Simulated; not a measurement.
**C5H8O: a spread of methods and bases**

How do the results and run time of C5H8O respond when the settings are drawn wide?

Computed with an electronic-structure code, Gaussian basis. Level: the settings change from run to run.

### Step 1. The molecule

An earlier PBE0-D4 in a triple-zeta def2 set relaxation fixed the geometry.

SMILES `CC(=O)C1CC1`, 14 atoms, charge 0, spin multiplicity 1.

Atoms are counted from 1 here; the program's logs count them from 0.

Bond lengths: C1–C2 1.503 Å, C1–H7 1.088 Å, C1–H8 1.094 Å, C1–H9 1.094 Å, C2–O3 1.210 Å, C2–C4 1.484 Å, C4–C5 1.511 Å, C4–C6 1.511 Å, C4–H10 1.083 Å, C5–C6 1.479 Å, C5–H11 1.082 Å, C5–H12 1.083 Å, C6–H13 1.083 Å, C6–H14 1.082 Å. Angles: C2–C1–H7 110.3°, C2–C1–H8 109.9°, C2–C1–H9 109.9°, H7–C1–H8 109.9°, H7–C1–H9 110.0°, H8–C1–H9 106.8°, C1–C2–O3 122.1°, C1–C2–C4 116.3°, O3–C2–C4 121.7°, C2–C4–C5 117.0°, C2–C4–C6 117.1°, C2–C4–H10 116.6°, C5–C4–C6 58.6°, C5–C4–H10 117.5°, C6–C4–H10 117.5°, C4–C5–C6 60.7°, C4–C5–H11 116.9°, C4–C5–H12 115.3° and more.

### Step 2. PBE-QIDH/aug-pcseg-2

Options: charge +1, multiplicity 2, atoms shaken by 0.03 Å.

The input, in.yaml:

```yaml
crystal:
  periodic: [false, false, false]
  atoms:
    - {symbol: C, position_ang: [0.360569, -0.235249, 2.108576]}
    - {symbol: C, position_ang: [-0.071948, -0.648908, 0.738376]}
    - {symbol: O, position_ang: [-0.416968, -1.746654, 0.460683]}
    - {symbol: C, position_ang: [0.085799, 0.467087, -0.327528]}
    - {symbol: C, position_ang: [0.480307, -0.017815, -1.706216]}
    - {symbol: C, position_ang: [-0.949516, 0.417263, -1.418255]}
    - {symbol: H, position_ang: [0.241111, -1.023498, 2.852774]}
    - {symbol: H, position_ang: [-0.192663, 0.601790, 2.532008]}
    - {symbol: H, position_ang: [1.407878, 0.110705, 2.133289]}
    - {symbol: H, position_ang: [0.459332, 1.429774, -0.015085]}
    - {symbol: H, position_ang: [1.149716, 0.658003, -2.265600]}
    - {symbol: H, position_ang: [0.612713, -1.042851, -1.856768]}
    - {symbol: H, position_ang: [-1.702542, -0.349122, -1.336663]}
    - {symbol: H, position_ang: [-1.271514, 1.396829, -1.791140]}
basis:
  gaussian: {orbitals: aug-pcseg-2}
total_charge: 1
magnetization: {spin_polarized: true, initial_magnetization: 1}
hamiltonian: {xc: {name: PBE-QIDH}}
```

On the command line:

```bash
$ dft run in.yaml --threads 4 --pin off --events-out ev --progress --plain --max-ram 10444MiB
```

The log of the run:

```text
Functional definition: PBE-QIDH
  name "PBE-QIDH"
  cite "Brémond, Sancho-García, Pérez-Jiménez & Adamo, J. Chem. Phys. 141, 031101 (2014) doi:10.1063/1.4890314"
  cite "Perdew, Burke & Ernzerhof, Phys. Rev. Lett. 77, 3865 (1996) doi:10.1103/PhysRevLett.77.3865"
  parameter a = 3^(-1/3)
  parameter c = 1/3
  exchange = (1 - a)*pbe_x + a*exact_x
  correlation = (1 - c)*pbe_c + c*(mp2_os + mp2_ss)
2772 factors; integrals over basis functions are off by at most 9.2e-4 eV
mean field evaluation 1: about -7326.2141 eV, gradient 4.1e1 eV
mean field evaluation 2: about -7326.3912 eV, gradient 4.1e1 eV
mean field evaluation 4: about -7334.0832 eV, gradient 5.2e0 eV
mean field evaluation 8: about -7334.4931 eV, gradient 6.5e-1 eV
mean field evaluation 16: about -7334.5218 eV, gradient 1.0e-2 eV
mean field evaluation 32: about -7334.5218 eV, gradient 7.2e-6 eV
mean field -7334.52184780 eV, -269.5387063893 hartree, gradient 7.2e-6 eV, S^2 0.766973; 0 other end points of the search recorded, 0 dependent functions left out
6 core orbitals not correlated: weight in the atoms' cores, before any rotation towards them, 1.000 or more for the frozen orbitals, at most 0.000 for the correlated occupied ones
reference -7334.52186405 eV, -269.5387069862 hartree; 17, 16 occupied and 437, 438 virtual orbitals, 2772 factors
second order -30.86326592 eV of doubles, -0.00000000 eV of singles
Total energy: -7344.80961935 eV, -269.9167750204 hartree
```

It took 34 s on 4 threads of Intel Xeon Platinum 8488C, shared host; peak memory 3 GiB.

⟨S²⟩ 0.767.

### Step 3. wB97X/x2c-TZVPPall

This run has atoms shaken by 0.15 Å.

The input, in.yaml:

```yaml
crystal:
  periodic: [false, false, false]
  atoms:
    - {symbol: C, position_ang: [0.028840, -0.021301, 2.194710]}
    - {symbol: C, position_ang: [-0.066850, -0.536980, 0.561653]}
    - {symbol: O, position_ang: [-0.399116, -1.792734, 0.686177]}
    - {symbol: C, position_ang: [-0.032225, 0.507652, -0.246263]}
    - {symbol: C, position_ang: [0.419987, -0.208470, -1.762959]}
    - {symbol: C, position_ang: [-0.950768, 0.497570, -1.186067]}
    - {symbol: H, position_ang: [0.247262, -0.966175, 2.739202]}
    - {symbol: H, position_ang: [-0.180043, 0.515634, 2.676710]}
    - {symbol: H, position_ang: [1.327862, 0.152696, 1.984887]}
    - {symbol: H, position_ang: [0.294677, 1.474712, 0.004947]}
    - {symbol: H, position_ang: [1.479196, 0.612675, -2.566831]}
    - {symbol: H, position_ang: [0.682355, -1.200147, -1.691886]}
    - {symbol: H, position_ang: [-1.809556, -0.280023, -1.506342]}
    - {symbol: H, position_ang: [-1.454176, 1.253798, -1.722801]}
basis:
  gaussian: {orbitals: x2c-TZVPPall}
hamiltonian: {xc: {name: wB97X}}
```

Launched as before.

The log of the run, cut to the lines that bear on the results:

```text
Functional definition: wB97X
  name "wB97X"
  cite "Chai & Head-Gordon, J. Chem. Phys. 128, 084106 (2008) doi:10.1063/1.2834918"
  cite "Becke, J. Chem. Phys. 107, 8554 (1997) doi:10.1063/1.475007"
[...]
  # The coefficients of nought are those of the uniform gas.
[...]
      + exact_x_lr(omega)
[...]
      + integral(e_c_pw_opposite_spin*poly(b97_u_opposite, 1, cos1, cos2, cos3, cos4))
1523 factors; their error is unknown
390 factors; integrals over basis functions are off by at most 1.6e-5 eV
[...]
mean field -7354.33341478 eV, -270.2667680469 hartree, gradient 7.2e-5 eV, S^2 0.000000; 0 other end points of the search recorded, 0 dependent functions left out
reference -7354.33337873 eV, -270.2667667221 hartree; 23, 23 occupied and 275, 275 virtual orbitals, 1523 factors
Total energy: -7354.33337873 eV, -270.2667667221 hartree
Relativity: scalar
```

Wall time 6 s (4 threads of Intel Xeon Platinum 8488C, shared host); peak memory 0.8 GiB.

### Step 4. SPW92/cc-pVTZ-DK

Set apart from the defaults: charge -1, multiplicity 2.

The input, in.yaml:

```yaml
crystal:
  periodic: [false, false, false]
  atoms:
    - {symbol: C, position_ang: [0.349429, -0.219139, 2.121466]}
    - {symbol: C, position_ang: [-0.047386, -0.611812, 0.725897]}
    - {symbol: O, position_ang: [-0.441075, -1.724332, 0.459313]}
    - {symbol: C, position_ang: [0.070833, 0.442500, -0.312346]}
    - {symbol: C, position_ang: [0.452510, -0.003876, -1.704398]}
    - {symbol: C, position_ang: [-0.938753, 0.418658, -1.435671]}
    - {symbol: H, position_ang: [0.229240, -1.062126, 2.799165]}
    - {symbol: H, position_ang: [-0.262785, 0.621894, 2.460283]}
    - {symbol: H, position_ang: [1.388860, 0.122195, 2.130702]}
    - {symbol: H, position_ang: [0.428942, 1.410132, 0.017600]}
    - {symbol: H, position_ang: [1.100335, 0.653696, -2.269554]}
    - {symbol: H, position_ang: [0.636798, -1.065032, -1.815522]}
    - {symbol: H, position_ang: [-1.689371, -0.358591, -1.366396]}
    - {symbol: H, position_ang: [-1.277596, 1.375813, -1.810560]}
basis:
  gaussian: {orbitals: cc-pVTZ-DK}
total_charge: -1
magnetization: {spin_polarized: true, initial_magnetization: 1}
hamiltonian: {xc: {name: SPW92}}
```

The command is unchanged.

The log of the run:

```text
Functional definition: SPW92
  name "SPW92"
  cite "Dirac, Proc. Camb. Phil. Soc. 26, 376 (1930) doi:10.1017/S0305004100016108"
  cite "Slater, Phys. Rev. 81, 385 (1951) doi:10.1103/PhysRev.81.385"
  cite "Perdew & Wang, Phys. Rev. B 45, 13244 (1992) doi:10.1103/PhysRevB.45.13244"
  exchange = slater_x
  correlation = pw_c
1472 factors; their error is unknown
mean field evaluation 1: about -7289.2797 eV, gradient 5.2e1 eV
mean field evaluation 2: about -7249.2635 eV, gradient 1.0e2 eV
mean field evaluation 4: about -7301.7791 eV, gradient 8.4e0 eV
mean field evaluation 8: about -7300.3363 eV, gradient 1.4e1 eV
mean field evaluation 16: about -7302.0783 eV, gradient 8.4e-3 eV
mean field evaluation 32: about -7299.3810 eV, gradient 1.3e1 eV
mean field evaluation 64: about -7302.0248 eV, gradient 1.9e-1 eV
mean field -7302.04243335 eV, -268.3451099235 hartree, gradient 1.7e-5 eV, S^2 0.751136; 8 other end points of the search recorded, 0 dependent functions left out
reference -7302.04247830 eV, -268.3451115752 hartree; 24, 23 occupied and 268, 269 virtual orbitals, 1472 factors
Total energy: -7302.04247830 eV, -268.3451115752 hartree
Relativity: scalar
```

It took 11 s on 4 threads of Intel Xeon Platinum 8488C, shared host; peak memory 1.1 GiB.

⟨S²⟩ 0.751.

### Step 5. SPW92/cc-pVTZ

This run has a grid of angular degree 11.

Edit in.yaml of step 4 so:

```diff
@@ -18,5 +18,4 @@
 basis:
-  gaussian: {orbitals: cc-pVTZ-DK}
-total_charge: -1
-magnetization: {spin_polarized: true, initial_magnetization: 1}
+  gaussian: {orbitals: cc-pVTZ, final_grid: {core_spheres: 5, valence_spheres: 4, degree: 11}}
 hamiltonian: {xc: {name: SPW92}}
+output: {forces: true}
```

Launched as before.

The log of the run, cut to the lines that bear on the results:

```text
Functional definition: SPW92
  name "SPW92"
  cite "Dirac, Proc. Camb. Phil. Soc. 26, 376 (1930) doi:10.1017/S0305004100016108"
  cite "Slater, Phys. Rev. 81, 385 (1951) doi:10.1103/PhysRev.81.385"
  cite "Perdew & Wang, Phys. Rev. B 45, 13244 (1992) doi:10.1103/PhysRevB.45.13244"
[...]
1467 factors; their error is unknown
[...]
mean field -7300.29483961 eV, -268.2808870381 hartree, gradient 8.1e-6 eV, S^2 0.000000; 0 other end points of the search recorded, 0 dependent functions left out
[...]
reference -7300.29485637 eV, -268.2808876542 hartree; 23, 23 occupied and 269, 269 virtual orbitals, 1467 factors
Total energy: -7300.29485637 eV, -268.2808876542 hartree
Atom 0 at     0.349429    -0.219139     2.121466 Å, force    -0.042773    -0.028929    -0.244389 eV/Å
Atom 1 at    -0.047386    -0.611812     0.725897 Å, force     0.140624     0.380254     0.118119 eV/Å
[...]
Atom 4 at     0.452510    -0.003876    -1.704398 Å, force    -0.585339     0.298876     0.287964 eV/Å
Atom 5 at    -0.938753     0.418658    -1.435671 Å, force     0.700367    -0.095133     0.023421 eV/Å
Atom 6 at     0.229240    -1.062126     2.799165 Å, force    -0.038150    -0.232494     0.186093 eV/Å
Atom 7 at    -0.262785     0.621894     2.460283 Å, force    -0.157185     0.203010     0.000030 eV/Å
Atom 8 at     1.388860     0.122195     2.130702 Å, force     0.217875     0.082076    -0.074852 eV/Å
Atom 9 at     0.428942     1.410132     0.017600 Å, force     0.100563     0.392876    -0.068573 eV/Å
Atom 10 at     1.100335     0.653696    -2.269554 Å, force     0.253759     0.181578    -0.113315 eV/Å
Atom 11 at     0.636798    -1.065032    -1.815522 Å, force     0.200538    -0.414446    -0.016632 eV/Å
Atom 12 at    -1.689371    -0.358591    -1.366396 Å, force    -0.388515    -0.239991     0.103311 eV/Å
Atom 13 at    -1.277596     1.375813    -1.810560 Å, force    -0.125513     0.301237    -0.031622 eV/Å
Dipole moment:     0.176988     0.558387     0.026745 e Å
```

It took 3.4 s on 4 threads of Intel Xeon Platinum 8488C, shared host; peak memory 0.88 GiB.

Largest force 0.718 eV/Å, dipole 2.82 D.

### Step 6. PBE0-DH/6-31++G**

Options: the search for lower states set to light.

Edit in.yaml of step 5 so:

```diff
@@ -18,4 +18,5 @@
 basis:
-  gaussian: {orbitals: cc-pVTZ, final_grid: {core_spheres: 5, valence_spheres: 4, degree: 11}}
-hamiltonian: {xc: {name: SPW92}}
+  gaussian: {orbitals: "6-31++G**"}
+hamiltonian: {xc: {name: PBE0-DH}}
+scf: {lower_state_search: light}
 output: {forces: true}
```

The command is unchanged.

The log of the run, cut to the lines that bear on the results:

```text
Functional definition: PBE0-DH
  name "PBE0-DH"
  cite "Brémond & Adamo, J. Chem. Phys. 135, 024106 (2011) doi:10.1063/1.3604569"
  cite "Perdew, Burke & Ernzerhof, Phys. Rev. Lett. 77, 3865 (1996) doi:10.1103/PhysRevLett.77.3865"
[...]
1465 factors; integrals over basis functions are off by at most 1.1e-3 eV
[...]
mean field -7349.63091929 eV, -270.0939545250 hartree, gradient 2.0e-6 eV, S^2 0.000000; 0 other end points of the search recorded, 0 dependent functions left out
6 core orbitals not correlated: weight in the atoms' cores, before any rotation towards them, 1.000 or more for the frozen orbitals, at most 0.000 for the correlated occupied ones
reference -7349.63096961 eV, -270.0939563743 hartree; 17, 17 occupied and 139, 139 virtual orbitals, 1465 factors
second order -29.62160175 eV of doubles, -0.00000000 eV of singles
[...]
Atom 4 at     0.452510    -0.003876    -1.704398 Å, force     0.064803    -0.027664    -0.020555 eV/Å
Atom 5 at    -0.938753     0.418658    -1.435671 Å, force    -0.073566     0.013850     0.005205 eV/Å
Atom 6 at     0.229240    -1.062126     2.799165 Å, force     0.006087     0.049469    -0.045872 eV/Å
Atom 7 at    -0.262785     0.621894     2.460283 Å, force     0.031678    -0.069062    -0.021464 eV/Å
Atom 8 at     1.388860     0.122195     2.130702 Å, force    -0.070243    -0.039720     0.002191 eV/Å
Atom 9 at     0.428942     1.410132     0.017600 Å, force    -0.013158    -0.036795    -0.008932 eV/Å
Atom 10 at     1.100335     0.653696    -2.269554 Å, force    -0.030243    -0.030021     0.021743 eV/Å
Atom 11 at     0.636798    -1.065032    -1.815522 Å, force    -0.010538     0.044285    -0.006483 eV/Å
Atom 12 at    -1.689371    -0.358591    -1.366396 Å, force     0.029669     0.031555    -0.013459 eV/Å
Atom 13 at    -1.277596     1.375813    -1.810560 Å, force     0.015044    -0.043697     0.013645 eV/Å
Dipole moment:     0.191995     0.603160     0.033073 e Å
```

It took 8.5 s on 4 threads of Intel Xeon Platinum 8488C, shared host; peak memory 0.6 GiB.

Largest force 0.498 eV/Å, dipole 3.04 D.

[end of part 1 of 2]
